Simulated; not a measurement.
According to r²SCAN+D4 in a plane-wave PAW code, C in the graphite structure (P6_3/mmc) relaxes to a = 2.453 Å, c = 6.769 Å. C on 2b has 3 nearest neighbours from 1.42 Å (trigonal planar); C on 2c has 3 nearest neighbours from 1.42 Å (trigonal planar).

Electronic character: no gap, with almost no states at the Fermi level (zero-gap or semimetallic).

Measured, for comparison: c (Å) 6.670 [0 K or low temperature; as given in Kristian Berland, Øyvind Borck, Per Hyldgaard, Computer Physics Communications (2010), arXiv:1007.3305] against 6.769. The calculation is for a static lattice.

The r²SCAN+D4 relaxation kept the symmetry of its start.

Potentials: the earlier of the program's two PAW sets. The files were generated under PBE; for other functionals the program regenerates the frozen cores, and for LDA and PBEsol the local potential too.
